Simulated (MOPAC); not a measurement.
# C3H6O2 (1,3-dioxolane): PM6-D3, part 2 of 2

MOPAC 23.2.5. Earlier steps stand in the parts before.

## (3) The doublet cation: a geometry optimisation at PM6-D3

File calc.mop:

```
GNORM=0.05 UHF CHARGE=1 DISP CYCLES=300 PM6-D3 THREADS=1 AUX(PRECISION=6)
PM6-D3 optimise

C      0.086395 1     1.018639 1    -0.463752 1
C     -0.074441 1    -0.407281 1    -1.014618 1
O     -0.390381 1    -1.229283 1     0.135922 1
C     -0.072141 1    -0.482295 1     1.322518 1
O     -0.147076 1     0.907450 1     0.961883 1
H      1.097569 1     1.434110 1    -0.599948 1
H     -0.677409 1     1.730946 1    -0.815956 1
H     -0.932403 1    -0.538382 1    -1.693981 1
H      0.844621 1    -0.813170 1    -1.466537 1
H      0.950474 1    -0.724508 1     1.648025 1
H     -0.865935 1    -0.676243 1     2.057551 1
```

Command:

```bash
$ mopac calc.mop
```

calc.out:

```text
MOPAC v23.2.5
PM6-D3 CALCULATION RESULTS

 *  PM6-D3     - CORRECT DISPERSION USING D3 METHOD
 *  UHF        - UNRESTRICTED HARTREE-FOCK CALCULATION
 *
 *
 *
 *                 CHARGE ON SYSTEM = +1
 *
 *
 *
 *  THREADS=1  - MULTI-THREADING NOT USED
 *  CYCLES=    - DO A MAXIMUM OF 300 STEPS
 *  GNORM      - EXIT WHEN GRADIENT NORM DROPS BELOW 0.050
 *  AUX        - OUTPUT AUXILIARY INFORMATION
 *  DISP       - PRINT DISPERSION AND HYDROGEN BOND ENERGIES
GNORM=0.05 UHF CHARGE=1 DISP CYCLES=300 PM6-D3 THREADS=1 AUX(PRECISION=6)
 PM6-D3 optimise

   ATOM   CHEMICAL          X               Y               Z
  NUMBER   SYMBOL      (ANGSTROMS)     (ANGSTROMS)     (ANGSTROMS)

     1       C          0.08639500  *   1.01863900  *  -0.46375200  *
     2       C         -0.07444100  *  -0.40728100  *  -1.01461800  *
     3       O         -0.39038100  *  -1.22928300  *   0.13592200  *
     4       C         -0.07214100  *  -0.48229500  *   1.32251800  *
     5       O         -0.14707600  *   0.90745000  *   0.96188300  *
     6       H          1.09756900  *   1.43411000  *  -0.59994800  *
     7       H         -0.67740900  *   1.73094600  *  -0.81595600  *
     8       H         -0.93240300  *  -0.53838200  *  -1.69398100  *
     9       H          0.84462100  *  -0.81317000  *  -1.46653700  *
    10       H          0.95047400  *  -0.72450800  *   1.64802500  *
    11       H         -0.86593500  *  -0.67624300  *   2.05755100  *

          CARTESIAN COORDINATES

    NO.       ATOM           X           Y           Z

     1         C          0.0864      1.0186     -0.4638
     2         C         -0.0744     -0.4073     -1.0146
     3         O         -0.3904     -1.2293      0.1359
     4         C         -0.0721     -0.4823      1.3225
     5         O         -0.1471      0.9074      0.9619
     6         H          1.0976      1.4341     -0.5999
     7         H         -0.6774      1.7309     -0.8160
     8         H         -0.9324     -0.5384     -1.6940
     9         H          0.8446     -0.8132     -1.4665
    10         H          0.9505     -0.7245      1.6480
    11         H         -0.8659     -0.6762      2.0576

           Empirical Formula: C3 H6 O2  =    11 atoms

      MOLECULAR POINT GROUP   :   Cs

          UHF CALCULATION, NO. OF ALPHA ELECTRONS =   15
                           NO. OF BETA  ELECTRONS =   14

          Geometry optimization using EF

          DIAGONAL MATRIX USED AS START HESSIAN

 CYCLE:     1 TIME:   0.016 TIME LEFT:  2.00D  GRAD.:    69.192 HEAT:  137.4108
 CYCLE:     2 TIME:   0.008 TIME LEFT:  2.00D  GRAD.:    84.602 HEAT:  137.1007
 CYCLE:     3 TIME:   0.000 TIME LEFT:  2.00D  GRAD.:    62.869 HEAT:  136.0316
 CYCLE:     4 TIME:   0.008 TIME LEFT:  2.00D  GRAD.:    27.701 HEAT:  134.5857
 CYCLE:     5 TIME:   0.008 TIME LEFT:  2.00D  GRAD.:    27.919 HEAT:  134.4008
 CYCLE:     6 TIME:   0.000 TIME LEFT:  2.00D  GRAD.:    16.585 HEAT:  134.1322
 CYCLE:     7 TIME:   0.008 TIME LEFT:  2.00D  GRAD.:    16.226 HEAT:  133.9841
 CYCLE:     8 TIME:   0.000 TIME LEFT:  2.00D  GRAD.:    12.241 HEAT:  133.7669
 CYCLE:     9 TIME:   0.008 TIME LEFT:  2.00D  GRAD.:    11.832 HEAT:  133.5910
 CYCLE:    10 TIME:   0.000 TIME LEFT:  2.00D  GRAD.:    11.847 HEAT:  133.4272
 CYCLE:    11 TIME:   0.008 TIME LEFT:  2.00D  GRAD.:    23.373 HEAT:  133.4025
 CYCLE:    12 TIME:   0.000 TIME LEFT:  2.00D  GRAD.:    15.978 HEAT:  133.0851
 CYCLE:    13 TIME:   0.000 TIME LEFT:  2.00D  GRAD.:     9.786 HEAT:  132.9059
 CYCLE:    14 TIME:   0.008 TIME LEFT:  2.00D  GRAD.:    11.483 HEAT:  132.7469
 CYCLE:    15 TIME:   0.000 TIME LEFT:  2.00D  GRAD.:     8.640 HEAT:  132.6022
 CYCLE:    16 TIME:   0.008 TIME LEFT:  2.00D  GRAD.:     9.780 HEAT:  132.4502
 CYCLE:    17 TIME:   0.000 TIME LEFT:  2.00D  GRAD.:     6.794 HEAT:  132.3692
 CYCLE:    18 TIME:   0.008 TIME LEFT:  2.00D  GRAD.:     5.225 HEAT:  132.3325
 CYCLE:    19 TIME:   0.000 TIME LEFT:  2.00D  GRAD.:     2.883 HEAT:  132.3112
 CYCLE:    20 TIME:   0.000 TIME LEFT:  2.00D  GRAD.:     1.596 HEAT:  132.3037
 CYCLE:    21 TIME:   0.008 TIME LEFT:  2.00D  GRAD.:     0.975 HEAT:  132.2989
 CYCLE:    22 TIME:   0.008 TIME LEFT:  2.00D  GRAD.:     0.685 HEAT:  132.2968
 CYCLE:    23 TIME:   0.000 TIME LEFT:  2.00D  GRAD.:     0.679 HEAT:  132.2958
 CYCLE:    24 TIME:   0.000 TIME LEFT:  2.00D  GRAD.:     0.582 HEAT:  132.2952
 CYCLE:    25 TIME:   0.008 TIME LEFT:  2.00D  GRAD.:     0.625 HEAT:  132.2940
 CYCLE:    26 TIME:   0.008 TIME LEFT:  2.00D  GRAD.:     2.869 HEAT:  132.2948
 CYCLE:    27 TIME:   0.000 TIME LEFT:  2.00D  GRAD.:     1.445 HEAT:  132.2909
 CYCLE:    28 TIME:   0.000 TIME LEFT:  2.00D  GRAD.:     0.877 HEAT:  132.2888
 CYCLE:    29 TIME:   0.008 TIME LEFT:  2.00D  GRAD.:     2.608 HEAT:  132.2911
 CYCLE:    30 TIME:   0.000 TIME LEFT:  2.00D  GRAD.:     0.831 HEAT:  132.2842
 CYCLE:    31 TIME:   0.000 TIME LEFT:  2.00D  GRAD.:     0.633 HEAT:  132.2831
 CYCLE:    32 TIME:   0.008 TIME LEFT:  2.00D  GRAD.:     0.616 HEAT:  132.2833
 CYCLE:    33 TIME:   0.000 TIME LEFT:  2.00D  GRAD.:     0.351 HEAT:  132.2822
 CYCLE:    34 TIME:   0.008 TIME LEFT:  2.00D  GRAD.:     0.160 HEAT:  132.2817
 CYCLE:    35 TIME:   0.000 TIME LEFT:  2.00D  GRAD.:     0.096 HEAT:  132.2816
 CYCLE:    36 TIME:   0.000 TIME LEFT:  2.00D  GRAD.:     0.077 HEAT:  132.2816
 CYCLE:    37 TIME:   0.008 TIME LEFT:  2.00D  GRAD.:     0.084 HEAT:  132.2816
 CYCLE:    38 TIME:   0.000 TIME LEFT:  2.00D  GRAD.:     0.036 HEAT:  132.2816

     GRADIENT =  0.03634 IS LESS THAN CUTOFF =  0.05000

 -------------------------------------------------------------------------------
 GNORM=0.05 UHF CHARGE=1 DISP CYCLES=300 PM6-D3 THREADS=1 AUX(PRECISION=6)
 PM6-D3 optimise

     GEOMETRY OPTIMISED USING EIGENVECTOR FOLLOWING (EF).
     SCF FIELD WAS ACHIEVED

                              PM6-D3 CALCULATION

          FINAL HEAT OF FORMATION =        132.28157 KCAL/MOL =     553.46607 KJ/MOL

          TOTAL ENERGY            =     -23578.97434 KCAL/MOL = ELECTRONIC ENERGY + CORE-CORE REPULSION
          ENERGY OF ATOMS         =      23713.02260 KCAL/MOL
                              SUM =        134.04826 KCAL/MOL
          DISPERSION ENERGY       =         -1.75215 KCAL/MOL
          H-BOND ENERGY           =         -0.01455 KCAL/MOL
                              SUM =        132.28157 KCAL/MOL = FINAL HEAT OF FORMATION

          TOTAL ENERGY            =      -1022.48110 EV
          ELECTRONIC ENERGY       =      -3517.24664 EV
          CORE-CORE REPULSION     =       2494.76554 EV
          COSMO AREA              =        104.27 SQUARE ANGSTROMS
          COSMO VOLUME            =         88.75 CUBIC ANGSTROMS

          GRADIENT NORM           =          0.03634          =       0.01096 PER ATOM
          IONIZATION POTENTIAL    =         15.549415 EV
          ALPHA SOMO LUMO (EV)    =        -16.898 -5.130
          BETA  SOMO LUMO (EV)    =        -15.549 -8.827
          NO. OF ALPHA ELECTRONS  =         15
          NO. OF BETA  ELECTRONS  =         14
          MOLECULAR WEIGHT        =         74.0792         POINT GROUP:  C2v

          MOLECULAR DIMENSIONS (Angstroms)

            Atom       Atom       Distance
            H    10    H     8     3.99428
            H    11    H     6     3.66953
            H     7    H     9     3.07956

          SCF CALCULATIONS        =         44

          WALL-CLOCK TIME         =      0.164 SECONDS
          COMPUTATION TIME        =      0.162 SECONDS

   ATOM   CHEMICAL          X               Y               Z
  NUMBER   SYMBOL      (ANGSTROMS)     (ANGSTROMS)     (ANGSTROMS)

     1       C          0.05500180  *   1.02507466  *  -0.48904552  *
     2       C         -0.10471186  *  -0.38854834  *  -1.03551187  *
     3       O         -0.22645718  *  -1.25016036  *   0.15512041  *
     4       C         -0.15186691  *  -0.46014817  *   1.28838970  *
     5       O          0.01452053  *   0.87759005  *   0.97776159  *
     6       H          1.03174654  *   1.51577421  *  -0.69953639  *
     7       H         -0.77251997  *   1.73019733  *  -0.72792646  *
     8       H         -1.03290920  *  -0.57706931  *  -1.62028059  *
     9       H          0.77100461  *  -0.79239499  *  -1.59149666  *
    10       H          0.70153821  *  -0.82007238  *   1.96955019  *
    11       H         -1.09079785  *  -0.60486906  *   1.93634566  *

                             CARTESIAN COORDINATES

   1    C        0.055001795     1.025074658    -0.489045519
   2    C       -0.104711855    -0.388548337    -1.035511868
   3    O       -0.226457176    -1.250160356     0.155120411
   4    C       -0.151866907    -0.460148171     1.288389701
   5    O        0.014520529     0.877590052     0.977761589
   6    H        1.031746541     1.515774213    -0.699536388
   7    H       -0.772519967     1.730197327    -0.727926457
   8    H       -1.032909201    -0.577069305    -1.620280588
   9    H        0.771004609    -0.792394994    -1.591496655
  10    H        0.701538209    -0.820072376     1.969550188
  11    H       -1.090797850    -0.604869056     1.936345656

           Empirical Formula: C3 H6 O2  =    11 atoms

      MOLECULAR POINT GROUP   :   C2v

          ALPHA EIGENVALUES
 -39.36849 -37.20434 -33.11687 -30.26030 -28.95929 -24.48702 -23.98423 -22.53423
 -21.54273 -20.94035 -20.73827 -19.68786 -19.24660 -17.22792 -16.89800  -5.13009
  -4.71328  -3.64459  -2.62389  -2.16642  -2.12897  -1.79532  -0.66753  -0.08045
  -0.03292   0.05220

           BETA EIGENVALUES
 -38.25463 -35.64577 -32.90937 -29.49661 -28.74335 -23.59008 -23.53869 -22.21085
 -21.10996 -20.34058 -19.54232 -19.15710 -19.09885 -15.54942  -8.82678  -4.80484
  -4.26280  -3.30309  -2.59625  -1.92904  -1.72068  -1.48325  -0.62994  -0.06932
  -0.01444   0.07009

              NET ATOMIC CHARGES AND DIPOLE CONTRIBUTIONS

  ATOM NO.   TYPE          CHARGE      No. of ELECS.   s-Pop       p-Pop
    1          C          -0.105930        4.1059     1.14212     2.96381
    2          C          -0.106180        4.1062     1.14212     2.96406
    3          O          -0.135099        6.1351     1.86907     4.26603
    4          C           0.053463        3.9465     1.14531     2.80123
    5          O          -0.135577        6.1356     1.86901     4.26656
    6          H           0.210430        0.7896     0.78957
    7          H           0.210307        0.7897     0.78969
    8          H           0.210366        0.7896     0.78963
    9          H           0.210458        0.7895     0.78954
   10          H           0.293818        0.7062     0.70618
   11          H           0.293945        0.7061     0.70606
 DIPOLE           X         Y         Z       TOTAL
 POINT-CHG.    -0.025    -0.098     0.252     0.272
 HYBRID        -0.016    -0.100     0.262     0.281
 SUM           -0.041    -0.198     0.514     0.553

          ATOMIC ORBITAL ELECTRON POPULATIONS

     Atom    s        px        py        pz
    1  C   1.14212   1.20470   1.03538   0.72373
    2  C   1.14212   1.20210   0.89329   0.86866
    3  O   1.86907   1.65423   1.39196   1.21984
    4  C   1.14531   1.08080   0.78362   0.93682
    5  O   1.86901   1.65277   1.29165   1.32214
    6  H   0.78957
    7  H   0.78969
    8  H   0.78963
    9  H   0.78954
   10  H   0.70618
   11  H   0.70606

                    (SZ)    =    0.500000
                    (S**2)  =    0.759263

          ATOMIC ORBITAL SPIN POPULATIONS

    Atom   Total    s     px     py     pz
         Atomic
    1  C -0.0357 -0.003  0.005 -0.003 -0.034
    2  C -0.0358 -0.003  0.005 -0.010 -0.027
    3  O  0.3882  0.009  0.317  0.030  0.032
    4  C -0.0042 -0.021  0.085 -0.030 -0.039
    5  O  0.3873  0.009  0.317  0.029  0.032
    6  H  0.0095  0.010
    7  H  0.0096  0.010
    8  H  0.0096  0.010
    9  H  0.0096  0.010
   10  H  0.1305  0.131
   11  H  0.1313  0.131

 *                    *
 * JOB ENDED NORMALLY *
 *                    *

 TOTAL JOB TIME:             0.16 SECONDS

 == MOPAC DONE ==
```

Run time: 0.18 s. Hardware: 1 thread of Arm Neoverse N1, shared host.

Step by step:

```
step  energy from the first frame kept (eV)  largest force (eV/Å)
   0                                 0.0000                2.0881
   2                                -0.0598                1.5583
   4                                -0.1305                0.6768
   6                                -0.1486                0.4399
   8                                -0.1656                0.2522
  10                                -0.1738                0.6849
  12                                -0.1954                0.2193
  14                                -0.2085                0.1834
  16                                -0.2186                0.1487
  18                                -0.2211                0.0630
  20                                -0.2217                0.0196
  22                                -0.2218                0.0163
  24                                -0.2219                0.0137
  26                                -0.2220                0.0292
  28                                -0.2220                0.0559
  30                                -0.2224                0.0121
  32                                -0.2224                0.0067
  34                                -0.2224                0.0018
  36                                -0.2224                0.0028
  37                                -0.2224                0.0008
```

After the run. Bond lengths: C1–C2 1.524 Å, C2–O3 1.475 Å, O3–C4 1.383 Å, C1–O5 1.475 Å, C4–O5 1.383 Å, C1–H6 1.113 Å, C1–H7 1.113 Å, C2–H8 1.113 Å, C2–H9 1.113 Å, C4–H10 1.150 Å, C4–H11 1.150 Å. Some angles: C1–C2–O3 105.1°, C2–C1–O5 105.1°, C2–O3–C4 108.9°, O3–C4–O5 112.0°, C1–O5–C4 108.9°, C1–C2–H8 115.6°, C1–C2–H9 115.7°, O3–C2–H8 104.9°, O3–C2–H9 104.8°, C2–C1–H6 115.7°.

## (4) What came out

The summary covers parts 1 to 2.

At PM6-D3:

| quantity | value |
| --- | --- |
| run 1, PM6-D3: total energy at the end | -37.92142 Eh |
| run 1, PM6-D3: dipole moment | 1.83 D |
| run 1, PM6-D3: HOMO energy | -9.99 eV |
| run 1, PM6-D3: LUMO energy | 1.50 eV |
| run 1, PM6-D3: HOMO–LUMO gap | 11.50 eV |
| run 1, PM6-D3: dispersion energy | -7.51 kJ/mol |
| run 1, PM6-D3: heat of formation | -84.8 kcal/mol |
| doublet cation: total energy at the end | -37.57549 Eh |
| doublet cation: HOMO energy (over α and β) | -15.55 eV |
| doublet cation: LUMO energy (over α and β) | -8.83 eV |
| doublet cation: dispersion energy | -7.33 kJ/mol |
| doublet cation: heat of formation | 132.3 kcal/mol |
| doublet cation: ⟨S²⟩ | 0.759 |
| adiabatic ionisation energy (to the doublet cation, no zero-point term) | 9.415 eV |

The adiabatic ionisation energy (to the doublet cation, no zero-point term) is 9.42 eV (217 kcal/mol). The optimisation (run 1, PM6-D3) took 39 steps and changed the energy by -0.229 eV. The measured heat of formation at 298 K is -71.2 kcal/mol (CRC Handbook of Chemistry and Physics); the method is off by -13.6 kcal/mol. The optimisation (doublet cation) took 37 steps and changed the energy by -0.222 eV.
